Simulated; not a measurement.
System: CH, charge 0, doublet. CH (SMILES [CH], doublet).
B3LYP-D3(BJ)/def2-TZVP minimum from the program:
```
C
H 1 1.1235
```
Charge 0, spin multiplicity 2.

Total energies in hartree. Open shells are spin-unrestricted; no spin-orbit coupling. Correlated methods leave the cores frozen. No relativity. Where a partner has so few electrons that a lower coupled-cluster level is exact, that level stands in. The UHF reference of CH ([CH], doublet) is spin-contaminated (<S^2> up to 0.35 over the pure value in the sets run).

```csv
species,HF/cc-pVTZ,CCSD(T)/cc-pVTZ,HF/cc-pVQZ,CCSD(T)/cc-pVQZ,CCSD(T)/cc-pV5Z,CCSDT(Q)/cc-pV5Z
"1: CH (SMILES [CH], doublet)",-38.28472,-38.41004,-38.28711,-38.41844,-38.42094,-38.42198
2: C (triplet),-37.69157,-37.78076,-37.69331,-37.78654,-37.78824,-37.78872
3: H (doublet),-0.49981,-0.49981,-0.49995,-0.49995,-0.49999,-0.49999
```

Work out the enthalpy of formation at 298 K (by atomisation, with harmonic B3LYP-D3(BJ) thermal terms and the atoms' measured values of the G2/97 table; no spin-orbit terms) in kcal/mol: take Hartree-Fock from cc-pVQZ, extrapolate the CCSD(T) correlation energy as X^-3 (X = 3, 4), and add CCSDT(Q) - CCSD(T) in cc-pV5Z. The further terms named in the bracket sum to +0.36090 hartree. 1 hartree = 627.51 kcal/mol.


Species 1: correlation (64·(-0.13133) - 27·(-0.12532))/37 = -0.13572; step -0.00104; E1 = -38.28711 + (-0.13572) + (-0.00104) = -38.42387
Species 2: correlation (64·(-0.09323) - 27·(-0.08919))/37 = -0.09618; step -0.00048; E2 = -37.69331 + (-0.09618) + (-0.00048) = -37.78997
Species 3: correlation (64·(0.00000) - 27·(0.00000))/37 = 0.00000; step +0.00000; E3 = -0.49995 + (0.00000) + (+0.00000) = -0.49995
+1·E1 -1·E2 -1·E3 +0.36090 = 0.22695 hartree = 142.4 kcal/mol. Measured: 142.5 kcal/mol, 596.2 kJ/mol (G2/97 table in ASE (Curtiss et al.)); atomic spin-orbit terms, which the calculations lack, would raise the computed values. The composite differs from it by -0.1 kcal/mol; core, relativistic and spin-orbit terms are not in it.
